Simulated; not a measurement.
YAu (CsCl type, space group No. 221), LDA in a plane-wave PAW code, all energies at zero smearing, with the estimated change up to a 700 eV cutoff added, with one set of potentials and settings (totals compare only within such a set). Cell of 2 atoms (1 Y, 1 Au): -16612.312 eV.

```csv
element,reference phase,E (eV/atom)
Y,"P6_3/mmc, 2 atoms in the cell",-3745.5584
Au,"Fm-3m, 1 atoms in the cell",-12864.9550
```

Formation energy per atom, worked out: (-16612.312 − 1×(-3745.5584) − 1×(-12864.9550))/2 = -0.899 eV/atom (-87 kJ per mol of atoms), at 0 K, without zero-point energy or fitted corrections.

Measured, for comparison: ΔH_f (eV/atom) -0.82 [room temperature; 298 K; as given in Amanda Wang, Ryan Kingsbury, Matthew McDermott et al., Scientific Reports (2021), doi:10.1038/s41598-021-94550-5] against -0.90. The calculation is for a static lattice.

Space group Pm-3m (CsCl type). The first step of the workflow began from a Materials Project structure, measured or hypothetical; the Crystallography Open Database files this formula in space group No. 221, but the cells were not matched. Its standing as an ambient phase is unchecked. Symmetry was held in the LDA relaxation; its stability against distortions is not shown here. No spin polarisation was allowed. The references are the lowest solids computed at this level, not always the standard phases. Spin–orbit coupling is left out wherever it is not named.

Potentials: the later of the program's two PAW sets.
